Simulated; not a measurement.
**Question.** HgTe (zinc blende, space group No. 216) is relaxed with plane-wave PAW r²SCAN. What lattice parameters of the conventional cell result?

**Answer.** a = 6.573 Å.

**Question.** Is it a metal or does it have a gap at this level?

**Answer.** No gap at this level.

Measured, for comparison: a (Å) 6.460 [room temperature; as given in R. J. Cava, Huiwen Ji, M. K. Fuccillo et al., Journal of Materials Chemistry C (2013), arXiv:1302.1059] against 6.573. The calculation is for a static lattice.

Space group F-43m (zinc blende). The r²SCAN relaxation kept the symmetry of its start; of distortions, only those at the zone centre were tested. Scalar-relativistic: spin–orbit coupling is off unless named, which matters more the heavier the elements.

Potentials: the later of the program's two PAW sets.
